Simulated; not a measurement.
bcc V, treated with HSE06-D3(BJ) (PAW).

Run with plane-wave cutoff 460 eV, 14×14×14 k mesh, Fermi–Dirac smearing 0.05 eV, no spin polarisation, scalar-relativistic PAW data made under PBE.

A third-order Birch–Murnaghan fit to the energies gives V0 = 12.281 Å³/atom, B0 = 237 GPa, B′ = 4.3.

```
V (Å³/atom)  P (GPa)
-----------  -------
11.667         13.53
11.974          6.35
12.152             ?
12.588             ?
13.018             ?
```

Problem. Estimate the withheld pressures from this fit; the answers are the runs' own values.

Solution. 
- 12.152, P (GPa): 2.56
- 12.588, P (GPa): -5.56
- 13.018, P (GPa): -12.17

The formula P = (3/2) B0 (x^(7/3) − x^(5/3)) [1 + (3/4)(B′ − 4)(x^(2/3) − 1)] with x = V0/V meets the computed pressures within 0.05 GPa when these rounded values are put in.

Measured, for comparison: bulk modulus 161 GPa (corrected for temperature and zero-point phonon effects, our sources range from 159 to 166; as tabulated in Levämäki et al. (2014), arXiv:1402.3671); equilibrium volume per atom 13.79 Å³/atom (static lattice: zero-point anharmonic expansion removed; as tabulated in Mejia-Rodriguez and Trickey (2018), arXiv:1807.09216). Computed (rounded) less measured: bulk modulus +47 % (+43 % to +49 % over the range), equilibrium volume per atom -10.9 %.

The result took about 9 core-minutes (a rough figure).
